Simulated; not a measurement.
Black phosphorus, treated with LC-ωPBE (plane waves, PAW).

Run with plane-wave cutoff 460 eV, 8×8×6 k mesh (along the axes of the cell as run), Fermi–Dirac smearing 0.01 eV, scalar-relativistic PAW data made under PBE.

Computed at the level's own relaxed cell.

Problem. Predict the lattice parameter b, lattice constant a, lattice parameter c, band gap and Γ–Γ gap.

Solution. 
lattice parameter b: 10.852 Å
lattice constant a: 3.272 Å
lattice parameter c: 4.454 Å
band gap: 4.93 eV (on the SCF k mesh) (direct)
Γ–Γ gap: 7.15 eV

Measured, for comparison: band gap 0.35 eV (temperature not stated, no zero-point or thermal correction; as tabulated in Das et al. (2018), arXiv:1807.05623). Computed (rounded) less measured: band gap +4.58 eV.

Note: the cell comes from a level without a dispersion term, which matters for the spacing of layers, chains or molecules.

It cost around 50 core-minutes (rough) of CPU time.
